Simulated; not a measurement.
## Where PBE holds and where it fails for 1T (CdI2-type) ZrS₂

Programs: an electronic-structure code.

```json
[
 {"property": "lattice parameter a (Å)", "PBE": "3.685", "LDA": "3.595", "PBEsol": "3.627", "r²SCAN": "3.691", "HSE06": "3.677", "reference": "3.662*", "PBE less reference": "+0.63 %"},
 {"property": "lattice parameter c (Å)", "PBE": "6.740", "LDA": "5.653", "PBEsol": "5.886", "r²SCAN": "6.097", "HSE06": "6.563", "reference": "5.805*", "PBE less reference": "+16.1 %"},
 {"property": "bulk modulus (GPa)", "PBE": "2.1", "LDA": "33.8", "PBEsol": "17.1", "r²SCAN": "15.2", "HSE06": "–", "reference": "–", "PBE less reference": "–"},
 {"property": "cohesive energy (eV/atom)", "PBE": "5.67", "LDA": "6.65", "PBEsol": "6.09", "r²SCAN": "5.66", "HSE06": "–", "reference": "–", "PBE less reference": "–"},
 {"property": "formation enthalpy (eV/atom)", "PBE": "-1.566", "LDA": "-1.610", "PBEsol": "-1.579", "r²SCAN": "–", "HSE06": "–", "reference": "-1.96*", "PBE less reference": "+0.394 eV/atom"},
 {"property": "interlayer binding energy (meV/Å²)", "PBE": "0.7", "LDA": "13.3", "PBEsol": "3.7", "r²SCAN": "4.5", "HSE06": "–", "reference": "–", "PBE less reference": "–"}
]
```

PBE is well off the measurement for the lattice parameter c (+16.1 %) and the formation enthalpy (+0.394 eV/atom). The lattice constant a, within the layers, is close to it (+0.63 %). Where no measured value is used, PBE differs from r²SCAN by -86 % in the bulk modulus; from r²SCAN by +0.01 eV/atom in the cohesive energy; from r²SCAN by -84 % in the interlayer binding energy.

A star marks values at room or unstated temperature without corrections; heat and zero-point motion as a rule enlarge cells and lower moduli and gaps.

Called well off clearly beyond 0.139 eV/atom for the formation enthalpy (bounds picked here from the quality of each reference); the lattice constant a is called against an uncorrected reference, since a correction would as a rule widen the miss or is far smaller; the lattice parameter c is called against an uncorrected reference, since a correction would as a rule widen the miss or is far smaller.

The references are measured values: lattice constant a unstated, lattice parameter c unstated, formation enthalpy room temperature.

Unless a row names a cell, each level is at its own relaxed cell.

Caveats: the cell comes from a level without a dispersion term, which matters for the spacing of layers, chains or molecules (PBE, LDA, PBEsol, r²SCAN, HSE06). The program's density-functional and Hartree–Fock values are scalar-relativistic unless marked +SOC, with PAW data made under PBE.

References as tabulated in Björkman (2014), arXiv:1406.2436; Zhang et al. (2018), doi:10.1038/s41524-018-0065-z.
